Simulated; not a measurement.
**Bi2Te3, first-principles data**

Bi2Te3:
```xyz
5
Lattice="2.1936 1.2665 10.0952 -2.1936 1.2665 10.0952 0.0000 -2.5330 10.0952" Properties=species:S:1:pos:R:3 pbc="T T T"
Bi     0.0000     0.0000    18.1667
Bi     0.0000     0.0000    12.1189
Te     0.0000     0.0000    23.9467
Te     0.0000     0.0000     6.3390
Te     0.0000     0.0000     0.0000
```

Space group R-3m (No. 166); conventional cell a = 4.387 Å, b = 4.387 Å, c = 30.286 Å, α = 90.00°, β = 90.00°, γ = 120.00°.

Method: PBE+D3(BJ) (plane waves, PAW). The cell and atoms are relaxed at this level. Other levels are named where they apply.

**Cell and energy**

```
Item                                                          Result
-----------------------------------------------------  -------------
Volume per atom                                             33.66 Å³
Density                                                   7.90 g/cm³
Formation energy from the elements (no fitted shifts)  -0.23 eV/atom
```

**Electronic structure**

```
Property                                                         Value
----------------------------  ----------------------------------------
Band gap                                              0.27 eV (direct)
Valence-band maximum                                              at Γ
Conduction-band minimum                                           at Γ
Electron effective mass       0.073, 0.073, 0.13 mₑ (principal values)
Hole effective mass           0.052, 0.052, 0.14 mₑ (principal values)
Gap with spin–orbit coupling        about 0.15 eV on the mesh and path
```

**Mechanics**

```
Item                                  Result
----------------------------------  --------
Bulk modulus (Birch–Murnaghan fit)  34.4 GPa
Pressure derivative B′                   9.3
```

Measured values beside these (the calculation is for a static lattice, so differences also hold thermal and zero-point effects unless the basis says static lattice):

```tsv
quantity	measured	PBE+D3(BJ)	basis and source
a (Å)	4.386	4.387	temperature not stated; as given in Xin Luo, Michael B. Sullivan, Su Ying Quek, Physical Review B (2012), arXiv:1308.1523
c (Å)	30.497	30.286	temperature not stated; as given in Xin Luo, Michael B. Sullivan, Su Ying Quek, Physical Review B (2012), arXiv:1308.1523
B₀ (GPa)	37.0	34.4	temperature not stated; sources disagree; as given in Cormac Toher, Corey Oses, Jose J. Plata et al., Physical Review Materials (2017), arXiv:1611.05714
ΔH_f (eV/atom)	-0.16	-0.23	room temperature; 298 K; as given in Amanda Wang, Ryan Kingsbury, Matthew McDermott et al., Scientific Reports (2021), doi:10.1038/s41598-021-94550-5
```

Symmetry was held in the PBE+D3(BJ) relaxation. The references are the lowest solids computed at this level, not always the standard phases. Scalar-relativistic: spin–orbit coupling is off unless named, which matters more the heavier the elements.

Potentials: the earlier of the program's two PAW sets.
